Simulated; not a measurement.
**V: computed property card**

V:
```
V
1.0
   -1.46280     1.46280     1.46280
    1.46280    -1.46280     1.46280
    1.46280     1.46280    -1.46280
V
1
Cartesian
  0.00000   0.00000   0.00000
```

Space group Im-3m (No. 229), bcc (W type); conventional cell a = b = c = 2.9256 Å, α = β = γ = 90.00°.

Method: plane-wave PAW LDA. Structure relaxed to zero pressure with the same functional. Other levels are named where they apply.

**Cell and energy**

| Quantity | Value |
|---|---|
| Volume per atom | 12.52 Å³ |
| Density | 6.76 g/cm³ |

**Electronic structure**

| Property | Value |
|---|---|
| Electronic character | metallic (no gap) |
| Density of states at the Fermi level | 1.7 states/eV per atom (mean over ±0.08 eV) |

**Magnetism**

| Quantity | Result |
|---|---|
| Magnetic order | non-magnetic (starting moments vanished) |

**Mechanics**

| Quantity | Value |
|---|---|
| Bulk modulus (Birch–Murnaghan fit) | 210 GPa |
| Pressure derivative B′ | 3.8 |
| Elastic constants (relaxed ions, GPa) | C11 = 314, C12 = 158, C44 = 11.3 |
| Mechanical stability | stable (all eigenvalues of C positive) |
| Hill bulk and shear moduli | 210 and 27.5 GPa |
| Young's modulus | 79.2 GPa |
| Poisson's ratio | 0.44 |
| Debye temperature from the elastic constants | 295 K |

Measured values beside these (the calculation is for a static lattice, so differences also hold thermal and zero-point effects unless the basis says static lattice):

| quantity | measured | LDA | basis and source |
|---|---|---|---|
| a (Å) | 3.021 | 2.926 | static lattice; 0 K; static lattice: zero-point anharmonic expansion removed; as given in Daniel Mejia-Rodriguez, S. B. Trickey, Physical review. B. (2018), arXiv:1807.09216 |
| B₀ (GPa) | 161 | 210 | static lattice; 0 K; corrected for temperature and zero-point phonon effects; as given in H. Levämäki, M. P. J. Punkkinen, K. Kokko et al., Physical Review B (2014), arXiv:1402.3671 |
| C11 (GPa) | 232 | 314 | 0 K or low temperature; 0 K; extrapolated to 0 K; zero-point effects included; as given in Rui Wang, Xiaoxiao Ma, Linfeng Zhang et al., Physical Review Materials (2022), arXiv:2209.12322 |
| C12 (GPa) | 119 | 158 | 0 K or low temperature; 0 K; extrapolated to 0 K; zero-point effects included; as given in Rui Wang, Xiaoxiao Ma, Linfeng Zhang et al., Physical Review Materials (2022), arXiv:2209.12322 |
| C44 (GPa) | 46.0 | 11.3 | 0 K or low temperature; 0 K; extrapolated to 0 K; zero-point effects included; as given in Rui Wang, Xiaoxiao Ma, Linfeng Zhang et al., Physical Review Materials (2022), arXiv:2209.12322 |

Symmetry was held in the LDA relaxation. The workflow began spin-polarised and lost its moments. As this level gives no gap, shear constants depend on the k-mesh and smearing (Fermi–Dirac, 0.1 eV here). On the denser mesh and wider smearing of the elastic run this cell carries a stress of 0.4 GPa.

Potentials: the later of the program's two PAW sets.
